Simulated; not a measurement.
# SiPH (singlet): RPA-PBE over a scan of the scale of all distances, 6-31G

Aim: run SiPH (singlet) with these functionals over a scan of the scale of all distances, and hold them against the top wave-function level at the same points.

Method: 6-31G, all electrons in the functionals, frozen cores in the correlation of double hybrids and RPA; program: unnamed code, Gaussian basis.

Plan: RPA-PBE, at 0.891; 1.000; 1.099; 1.324; 1.500; 1.729; 2.030; 2.396.

19 further runs of the same task are left out: 1 for a known fault of the program, 16 that didn't finish, 2 set aside as unsound or not needed.

## (1) The geometry

The geometry derives from a PBE0/def2-TZVP stationary point (not a proven minimum). All distances are scaled together.

3 atoms, charge 0, spin multiplicity 1.

Atoms are counted from 1 here; the program's logs count them from 0.

Bond lengths: Si1–P2 1.944 Å, Si1–H3 1.483 Å. Angles: P2–Si1–H3 180.0°.

No dispersion term is added.

The geometry shown and the zero of energy belong to the point 1.000. The yardstick, FCI, and other wave-function levels (R restricted, U unrestricted, valence and pair active spaces) come from earlier runs.

## (2) RPA-PBE, 0.891

File in.yaml:

```yaml
crystal:
  periodic: [false, false, false]
  atoms:
    - {symbol: Si, position_ang: [0.000000, 0.000000, 0.137036]}
    - {symbol: P, position_ang: [0.000000, 0.000000, -1.595425]}
    - {symbol: H, position_ang: [0.000000, 0.000000, 1.458389]}
basis:
  gaussian: {orbitals: 6-31G}
magnetization: {spin_polarized: true, initial_magnetization: 0}
hamiltonian: {xc: {name: PBE}}
correlation: {method: rpa, electrons: outside_noble_gas}
```

Command:

```bash
$ dft run in.yaml --threads 1 --pin off --events-out ev --progress --plain --max-ram 2393MiB
```

The program printed:

```text
Functional definition: PBE
  name "PBE"
  cite "Perdew, Burke & Ernzerhof, Phys. Rev. Lett. 77, 3865 (1996) doi:10.1103/PhysRevLett.77.3865"
  parent pbe
  parameter kappa = 0.804
  parameter beta = 0.06672455060314922
  exchange = pbe_x(kappa = kappa, mu = beta*pi^2/3)
  correlation = pbe_c(beta = beta)
312 factors; integrals over basis functions are off by at most 1.2e-4 eV
mean field evaluation 1: about -17166.6360 eV, gradient 1.4e1 eV
mean field evaluation 2: about -17166.6312 eV, gradient 1.4e1 eV
mean field evaluation 4: about -17168.0029 eV, gradient 5.9e0 eV
mean field evaluation 8: about -17168.3119 eV, gradient 2.1e-2 eV
mean field evaluation 16: about -17168.3119 eV, gradient 2.7e-7 eV
mean field -17168.31188384 eV, -630.9238246314 hartree, gradient 2.7e-7 eV, S^2 0.000000; 0 other end points of the search recorded, 0 dependent functions left out
10 core orbitals not correlated: weight in the atoms' cores, before any rotation towards them, 1.000 or more for the frozen orbitals, at most 0.000 for the correlated occupied ones
reference -17143.14456588 eV, -629.9989427555 hartree; 5, 5 occupied and 13, 13 virtual orbitals, 312 factors
Total energy: -17148.30218624 eV, -630.1884818077 hartree
```

Run time: 0.69 s. Hardware: 1 thread of Arm Neoverse V2, shared host.

From the report: ⟨S²⟩ of the determinant 0.000 (pure singlet: 0.00).

## (3) RPA-PBE, 1.000

File in.yaml:

```yaml
crystal:
  periodic: [false, false, false]
  atoms:
    - {symbol: Si, position_ang: [0.000000, 0.000000, 0.153800]}
    - {symbol: P, position_ang: [0.000000, 0.000000, -1.790600]}
    - {symbol: H, position_ang: [0.000000, 0.000000, 1.636800]}
basis:
  gaussian: {orbitals: 6-31G}
magnetization: {spin_polarized: true, initial_magnetization: 0}
hamiltonian: {xc: {name: PBE}}
correlation: {method: rpa, electrons: outside_noble_gas}
```

Launched as before.

The program printed:

```text
Functional definition: PBE
  name "PBE"
  cite "Perdew, Burke & Ernzerhof, Phys. Rev. Lett. 77, 3865 (1996) doi:10.1103/PhysRevLett.77.3865"
  parent pbe
  parameter kappa = 0.804
  parameter beta = 0.06672455060314922
  exchange = pbe_x(kappa = kappa, mu = beta*pi^2/3)
  correlation = pbe_c(beta = beta)
312 factors; integrals over basis functions are off by at most 1.7e-4 eV
mean field evaluation 1: about -17168.4787 eV, gradient 1.5e1 eV
mean field evaluation 2: about -17168.4764 eV, gradient 1.5e1 eV
mean field evaluation 4: about -17169.9740 eV, gradient 6.4e0 eV
mean field evaluation 8: about -17170.3453 eV, gradient 7.6e-2 eV
mean field evaluation 16: about -17170.3450 eV, gradient 7.6e-8 eV
mean field -17170.34504346 eV, -630.9985418692 hartree, gradient 7.3e-8 eV, S^2 0.000000; 2 other end points of the search recorded, 0 dependent functions left out
10 core orbitals not correlated: weight in the atoms' cores, before any rotation towards them, 1.000 or more for the frozen orbitals, at most 0.000 for the correlated occupied ones
reference -17144.84255216 eV, -630.0613426001 hartree; 5, 5 occupied and 13, 13 virtual orbitals, 312 factors
Total energy: -17150.61293055 eV, -630.2734000946 hartree
```

Wall time 0.81 s (1 thread of Arm Neoverse V2, shared host).

From the report: ⟨S²⟩ of the determinant 0.000 (pure singlet: 0.00).

## (4) RPA-PBE, 1.099

File in.yaml:

```yaml
crystal:
  periodic: [false, false, false]
  atoms:
    - {symbol: Si, position_ang: [0.000000, 0.000000, 0.169026]}
    - {symbol: P, position_ang: [0.000000, 0.000000, -1.967869]}
    - {symbol: H, position_ang: [0.000000, 0.000000, 1.798843]}
basis:
  gaussian: {orbitals: 6-31G}
magnetization: {spin_polarized: true, initial_magnetization: 0}
hamiltonian: {xc: {name: PBE}}
correlation: {method: rpa, electrons: outside_noble_gas}
```

Same command.

The program printed:

```text
Functional definition: PBE
  name "PBE"
  cite "Perdew, Burke & Ernzerhof, Phys. Rev. Lett. 77, 3865 (1996) doi:10.1103/PhysRevLett.77.3865"
  parent pbe
  parameter kappa = 0.804
  parameter beta = 0.06672455060314922
  exchange = pbe_x(kappa = kappa, mu = beta*pi^2/3)
  correlation = pbe_c(beta = beta)
312 factors; integrals over basis functions are off by at most 1.9e-4 eV
mean field evaluation 1: about -17167.9380 eV, gradient 1.7e1 eV
mean field evaluation 2: about -17167.9371 eV, gradient 1.7e1 eV
mean field evaluation 4: about -17169.5663 eV, gradient 8.7e0 eV
mean field evaluation 8: about -17170.2485 eV, gradient 7.2e-1 eV
mean field evaluation 16: about -17169.5686 eV, gradient 2.8e0 eV
mean field evaluation 32: about -17164.4176 eV, gradient 4.5e0 eV
mean field -17170.25242214 eV, -630.9951380984 hartree, gradient 4.7e-6 eV, S^2 0.000000; 4 other end points of the search recorded, 0 dependent functions left out
10 core orbitals not correlated: weight in the atoms' cores, before any rotation towards them, 1.000 or more for the frozen orbitals, at most 0.000 for the correlated occupied ones
reference -17144.38106795 eV, -630.0443833681 hartree; 5, 5 occupied and 13, 13 virtual orbitals, 312 factors
Total energy: -17150.74638596 eV, -630.2783044907 hartree
```

It took 1.3 s on 1 thread of Arm Neoverse V2, shared host.

From the report: ⟨S²⟩ of the determinant 0.000 (pure singlet: 0.00).

From 1.000: -3.1 kcal/mol.

## (5) RPA-PBE, 1.324

File in.yaml:

```yaml
crystal:
  periodic: [false, false, false]
  atoms:
    - {symbol: Si, position_ang: [0.000000, 0.000000, 0.203631]}
    - {symbol: P, position_ang: [0.000000, 0.000000, -2.370754]}
    - {symbol: H, position_ang: [0.000000, 0.000000, 2.167123]}
basis:
  gaussian: {orbitals: 6-31G}
magnetization: {spin_polarized: true, initial_magnetization: 0}
hamiltonian: {xc: {name: PBE}}
correlation: {method: rpa, electrons: outside_noble_gas}
```

Launched as before.

The program printed:

```text
Functional definition: PBE
  name "PBE"
  cite "Perdew, Burke & Ernzerhof, Phys. Rev. Lett. 77, 3865 (1996) doi:10.1103/PhysRevLett.77.3865"
  parent pbe
  parameter kappa = 0.804
  parameter beta = 0.06672455060314922
  exchange = pbe_x(kappa = kappa, mu = beta*pi^2/3)
  correlation = pbe_c(beta = beta)
312 factors; integrals over basis functions are off by at most 2.0e-4 eV
mean field evaluation 1: about -17163.5345 eV, gradient 2.1e1 eV
mean field evaluation 2: about -17163.5337 eV, gradient 2.1e1 eV
mean field evaluation 4: about -17160.6474 eV, gradient 2.9e1 eV
mean field evaluation 8: about -17166.8199 eV, gradient 1.2e1 eV
mean field evaluation 16: about -17167.9129 eV, gradient 3.2e-7 eV
mean field evaluation 32: about -17166.1380 eV, gradient 3.9e0 eV
mean field evaluation 64: about -17164.2357 eV, gradient 6.0e-7 eV
mean field evaluation 96: about -17167.9538 eV, gradient 7.5e-2 eV
mean field evaluation 128: about -17164.4461 eV, gradient 6.4e0 eV
mean field evaluation 160: about -17167.9425 eV, gradient 3.4e-1 eV
mean field evaluation 192: about -17167.8770 eV, gradient 1.3e0 eV
mean field -17167.95033769 eV, -630.9105380555 hartree, gradient 6.9e-6 eV, S^2 0.477312; 14 other end points of the search recorded, 0 dependent functions left out
10 core orbitals not correlated: weight in the atoms' cores, before any rotation towards them, 1.000 or more for the frozen orbitals, at most 0.000 for the correlated occupied ones
reference -17142.07010668 eV, -629.9594571079 hartree; 5, 5 occupied and 13, 13 virtual orbitals, 312 factors
Total energy: -17148.78947987 eV, -630.2063895183 hartree
```

Wall time 6 s (1 thread of Arm Neoverse V2, shared host).

From the report: ⟨S²⟩ of the determinant 0.477 (pure singlet: 0.00).

From 1.000: +42.0 kcal/mol.

## (6) RPA-PBE, 1.500

File in.yaml:

```yaml
crystal:
  periodic: [false, false, false]
  atoms:
    - {symbol: Si, position_ang: [0.000000, 0.000000, 0.230700]}
    - {symbol: P, position_ang: [0.000000, 0.000000, -2.685900]}
    - {symbol: H, position_ang: [0.000000, 0.000000, 2.455200]}
basis:
  gaussian: {orbitals: 6-31G}
magnetization: {spin_polarized: true, initial_magnetization: 0}
hamiltonian: {xc: {name: PBE}}
correlation: {method: rpa, electrons: outside_noble_gas}
```

The command is unchanged.

The program printed:

```text
Functional definition: PBE
  name "PBE"
  cite "Perdew, Burke & Ernzerhof, Phys. Rev. Lett. 77, 3865 (1996) doi:10.1103/PhysRevLett.77.3865"
  parent pbe
  parameter kappa = 0.804
  parameter beta = 0.06672455060314922
  exchange = pbe_x(kappa = kappa, mu = beta*pi^2/3)
  correlation = pbe_c(beta = beta)
312 factors; integrals over basis functions are off by at most 1.8e-4 eV
mean field evaluation 1: about -17159.5233 eV, gradient 2.3e1 eV
mean field evaluation 2: about -17159.5227 eV, gradient 2.3e1 eV
mean field evaluation 4: about -17116.2812 eV, gradient 4.5e1 eV
mean field evaluation 8: about -17165.9966 eV, gradient 1.1e-2 eV
mean field evaluation 16: about -17166.0447 eV, gradient 4.4e-1 eV
mean field evaluation 32: about -17166.2640 eV, gradient 1.6e-6 eV
mean field evaluation 64: about -17166.2546 eV, gradient 6.9e-1 eV
mean field evaluation 96: about -17162.9521 eV, gradient 9.2e0 eV
mean field evaluation 128: about -17165.5030 eV, gradient 2.4e0 eV
mean field evaluation 160: about -17166.2639 eV, gradient 5.5e-2 eV
mean field evaluation 192: about -17165.6300 eV, gradient 1.5e0 eV
mean field evaluation 224: about -17166.0953 eV, gradient 6.3e-1 eV
mean field evaluation 256: about -17165.0329 eV, gradient 5.0e0 eV
mean field evaluation 288: about -17164.5272 eV, gradient 4.3e0 eV
mean field evaluation 320: about -17165.1075 eV, gradient 5.2e-1 eV
mean field evaluation 352: about -17137.6845 eV, gradient 3.8e1 eV
mean field -17166.26401177 eV, -630.8485667207 hartree, gradient 6.8e-6 eV, S^2 1.256406; 27 other end points of the search recorded, 0 dependent functions left out
10 core orbitals not correlated: weight in the atoms' cores, before any rotation towards them, 1.000 or more for the frozen orbitals, at most 0.000 for the correlated occupied ones
reference -17140.80131670 eV, -629.9128299362 hartree; 5, 5 occupied and 13, 13 virtual orbitals, 312 factors
Total energy: -17147.29963955 eV, -630.1516388962 hartree
```

Run time: 11 s. Hardware: 1 thread of Arm Neoverse V2, shared host.

From the report: ⟨S²⟩ of the determinant 1.256 (pure singlet: 0.00). The determinant is far from a pure spin state, so its energy mixes those of several spin states (harmless only where they are near-degenerate, as at dissociation).

From 1.000: +76.4 kcal/mol.

## (7) RPA-PBE, 1.729

File in.yaml:

```yaml
crystal:
  periodic: [false, false, false]
  atoms:
    - {symbol: Si, position_ang: [0.000000, 0.000000, 0.265920]}
    - {symbol: P, position_ang: [0.000000, 0.000000, -3.095947]}
    - {symbol: H, position_ang: [0.000000, 0.000000, 2.830027]}
basis:
  gaussian: {orbitals: 6-31G}
magnetization: {spin_polarized: true, initial_magnetization: 0}
hamiltonian: {xc: {name: PBE}}
correlation: {method: rpa, electrons: outside_noble_gas}
```

Same command.

The program printed:

```text
Functional definition: PBE
  name "PBE"
  cite "Perdew, Burke & Ernzerhof, Phys. Rev. Lett. 77, 3865 (1996) doi:10.1103/PhysRevLett.77.3865"
  parent pbe
  parameter kappa = 0.804
  parameter beta = 0.06672455060314922
  exchange = pbe_x(kappa = kappa, mu = beta*pi^2/3)
  correlation = pbe_c(beta = beta)
312 factors; integrals over basis functions are off by at most 1.2e-4 eV
mean field evaluation 1: about -17155.8673 eV, gradient 2.2e1 eV
mean field evaluation 2: about -17155.8674 eV, gradient 2.2e1 eV
mean field evaluation 4: about -17106.6488 eV, gradient 5.0e1 eV
mean field evaluation 8: about -17164.1202 eV, gradient 4.7e-1 eV
mean field evaluation 16: about -17164.2148 eV, gradient 8.8e-1 eV
mean field evaluation 32: about -17165.0547 eV, gradient 2.4e-2 eV
mean field evaluation 64: about -17165.0515 eV, gradient 1.5e-1 eV
mean field evaluation 96: about -17155.8673 eV, gradient 2.2e1 eV
mean field evaluation 128: about -17163.4600 eV, gradient 7.0e-1 eV
mean field evaluation 160: about -17164.8946 eV, gradient 2.1e0 eV
mean field evaluation 192: about -17164.8103 eV, gradient 1.6e-3 eV
mean field evaluation 224: about -17164.5265 eV, gradient 2.2e0 eV
mean field evaluation 256: about -17164.9805 eV, gradient 5.8e-2 eV
mean field evaluation 288: about -17162.3911 eV, gradient 7.6e0 eV
mean field evaluation 320: about -17165.0538 eV, gradient 2.4e-1 eV
mean field evaluation 352: about -17164.9397 eV, gradient 7.2e-1 eV
mean field evaluation 384: about -17164.9547 eV, gradient 1.3e-1 eV
mean field evaluation 416: about -17164.9618 eV, gradient 7.0e-1 eV
mean field evaluation 448: about -17127.8534 eV, gradient 4.1e1 eV
mean field -17165.05503753 eV, -630.8041377372 hartree, gradient 2.4e-6 eV, S^2 1.887920; 25 other end points of the search recorded, 0 dependent functions left out
10 core orbitals not correlated: weight in the atoms' cores, before any rotation towards them, 1.000 or more for the frozen orbitals, at most 0.000 for the correlated occupied ones
reference -17141.13901286 eV, -629.9252400414 hartree; 5, 5 occupied and 13, 13 virtual orbitals, 312 factors
Total energy: -17146.23921099 eV, -630.1126688654 hartree
```

It took 14 s on 1 thread of Arm Neoverse V2, shared host.

From the report: ⟨S²⟩ of the determinant 1.888 (pure singlet: 0.00). The determinant is far from a pure spin state, so its energy mixes those of several spin states (harmless only where they are near-degenerate, as at dissociation).

From 1.000: +100.9 kcal/mol.

## (8) RPA-PBE, 2.030

File in.yaml:

```yaml
crystal:
  periodic: [false, false, false]
  atoms:
    - {symbol: Si, position_ang: [0.000000, 0.000000, 0.312214]}
    - {symbol: P, position_ang: [0.000000, 0.000000, -3.634918]}
    - {symbol: H, position_ang: [0.000000, 0.000000, 3.322704]}
basis:
  gaussian: {orbitals: 6-31G}
magnetization: {spin_polarized: true, initial_magnetization: 0}
hamiltonian: {xc: {name: PBE}}
correlation: {method: rpa, electrons: outside_noble_gas}
```

The command is unchanged.

The program printed:

```text
Functional definition: PBE
  name "PBE"
  cite "Perdew, Burke & Ernzerhof, Phys. Rev. Lett. 77, 3865 (1996) doi:10.1103/PhysRevLett.77.3865"
  parent pbe
  parameter kappa = 0.804
  parameter beta = 0.06672455060314922
  exchange = pbe_x(kappa = kappa, mu = beta*pi^2/3)
  correlation = pbe_c(beta = beta)
312 factors; integrals over basis functions are off by at most 2.4e-4 eV
mean field evaluation 1: about -17154.2750 eV, gradient 1.9e1 eV
mean field evaluation 2: about -17154.2739 eV, gradient 1.9e1 eV
mean field evaluation 4: about -17092.7404 eV, gradient 5.6e1 eV
mean field evaluation 8: about -17162.0043 eV, gradient 2.9e0 eV
mean field evaluation 16: about -17162.5353 eV, gradient 2.3e-1 eV
mean field evaluation 32: about -17164.4604 eV, gradient 1.1e-2 eV
mean field evaluation 64: about -17162.1828 eV, gradient 5.4e-5 eV
mean field evaluation 96: about -17162.5076 eV, gradient 2.2e0 eV
mean field evaluation 128: about -17164.3769 eV, gradient 2.9e-6 eV
mean field evaluation 160: about -17164.4530 eV, gradient 3.9e-1 eV
mean field evaluation 192: about -17164.0612 eV, gradient 3.4e-5 eV
mean field evaluation 224: about -17164.4122 eV, gradient 1.3e0 eV
mean field evaluation 256: about -17164.0612 eV, gradient 3.8e-2 eV
mean field evaluation 288: about -17156.6348 eV, gradient 1.8e1 eV
mean field evaluation 320: about -17161.5342 eV, gradient 7.6e0 eV
mean field -17164.46037117 eV, -630.7822841514 hartree, gradient 2.2e-6 eV, S^2 2.832063; 19 other end points of the search recorded, 0 dependent functions left out
10 core orbitals not correlated: weight in the atoms' cores, before any rotation towards them, 1.000 or more for the frozen orbitals, at most 0.000 for the correlated occupied ones
reference -17142.85218142 eV, -629.9881978246 hartree; 5, 5 occupied and 13, 13 virtual orbitals, 312 factors
Total energy: -17146.20834878 eV, -630.1115347002 hartree
```

Wall time 10 s (1 thread of Arm Neoverse V2, shared host).

From the report: ⟨S²⟩ of the determinant 2.832 (pure singlet: 0.00). The determinant is far from a pure spin state, so its energy mixes those of several spin states (harmless only where they are near-degenerate, as at dissociation).

From 1.000: +101.6 kcal/mol.

## (9) RPA-PBE, 2.396

File in.yaml:

```yaml
crystal:
  periodic: [false, false, false]
  atoms:
    - {symbol: Si, position_ang: [0.000000, 0.000000, 0.368505]}
    - {symbol: P, position_ang: [0.000000, 0.000000, -4.290278]}
    - {symbol: H, position_ang: [0.000000, 0.000000, 3.921773]}
basis:
  gaussian: {orbitals: 6-31G}
magnetization: {spin_polarized: true, initial_magnetization: 0}
hamiltonian: {xc: {name: PBE}}
correlation: {method: rpa, electrons: outside_noble_gas}
```

Launched as before.

The program printed:

```text
Functional definition: PBE
  name "PBE"
  cite "Perdew, Burke & Ernzerhof, Phys. Rev. Lett. 77, 3865 (1996) doi:10.1103/PhysRevLett.77.3865"
  parent pbe
  parameter kappa = 0.804
  parameter beta = 0.06672455060314922
  exchange = pbe_x(kappa = kappa, mu = beta*pi^2/3)
  correlation = pbe_c(beta = beta)
313 factors; integrals over basis functions are off by at most 2.4e-4 eV
mean field evaluation 1: about -17149.0466 eV, gradient 2.0e1 eV
mean field evaluation 2: about -17149.0440 eV, gradient 2.1e1 eV
mean field evaluation 4: about -17070.9777 eV, gradient 5.3e1 eV
mean field evaluation 8: about -17161.1331 eV, gradient 1.9e0 eV
mean field evaluation 16: about -17161.3116 eV, gradient 1.2e0 eV
mean field evaluation 32: about -17164.2930 eV, gradient 2.0e-3 eV
mean field evaluation 64: about -17164.2930 eV, gradient 1.3e-2 eV
mean field evaluation 96: about -17160.9863 eV, gradient 1.9e-3 eV
mean field evaluation 128: about -17159.8643 eV, gradient 1.1e1 eV
mean field evaluation 160: about -17163.1770 eV, gradient 2.4e-2 eV
mean field evaluation 192: about -17162.5262 eV, gradient 1.1e-4 eV
mean field evaluation 224: about -17163.5960 eV, gradient 6.4e-5 eV
mean field evaluation 256: about -17164.2651 eV, gradient 5.5e-7 eV
mean field evaluation 288: about -17155.9132 eV, gradient 1.6e1 eV
mean field evaluation 320: about -17164.2214 eV, gradient 1.3e0 eV
mean field evaluation 352: about -17163.5911 eV, gradient 1.1e-2 eV
mean field evaluation 384: about -17163.5771 eV, gradient 1.6e-1 eV
mean field evaluation 416: about -17163.5060 eV, gradient 3.6e-2 eV
mean field -17164.29302950 eV, -630.7761344584 hartree, gradient 2.1e-7 eV, S^2 2.969170; 14 other end points of the search recorded, 0 dependent functions left out
10 core orbitals not correlated: weight in the atoms' cores, before any rotation towards them, 1.000 or more for the frozen orbitals, at most 0.000 for the correlated occupied ones
reference -17143.30739253 eV, -630.0049265244 hartree; 5, 5 occupied and 13, 13 virtual orbitals, 313 factors
Total energy: -17146.31338450 eV, -630.1153946916 hartree
```

Run time: 16 s. Hardware: 1 thread of Arm Neoverse V2, shared host.

From the report: ⟨S²⟩ of the determinant 2.969 (pure singlet: 0.00). The determinant is far from a pure spin state, so its energy mixes those of several spin states (harmless only where they are near-degenerate, as at dissociation).

From 1.000: +99.1 kcal/mol.

## (10) The comparison

The yardstick is full CI for this spin, exact in this basis with these frozen cores. It comes from earlier runs at the same points. Energies in kcal/mol, counted from 1.000; blanks weren't run or aren't comparable.

```csv
level,0.891,1.000,1.099,1.324,1.500,1.729,2.030,2.396
FCI,52.0,0.0,-2.3,41.2,76.4,100.5,105.5,106.4
RPA-PBE,53.3,0.0,-3.1,42.0,76.4,100.9,101.6,99.1
```

Largest miss and mean time a point (FCI took 3.7 min a point; shared hosts):

```csv
level,largest miss (kcal/mol),where,time a point
RPA-PBE,-7.3,2.396,7.4 s
```

## (11) What came out

```
             quantity                  value
span of the FCI curve         108.7 kcal/mol
largest miss, RPA-PBE  -7.3 kcal/mol (2.396)
```

**Reading.** RPA-PBE strays by up to 7.3 kcal/mol, at 2.396. RPA-PBE clearly breaks the spin symmetry at some points (⟨S²⟩ up to 2.97 above the pure value), so energy there is bought with a mixed spin. Functionals and the yardstick converge differently with the basis, so part of each miss in 6-31G is the basis.
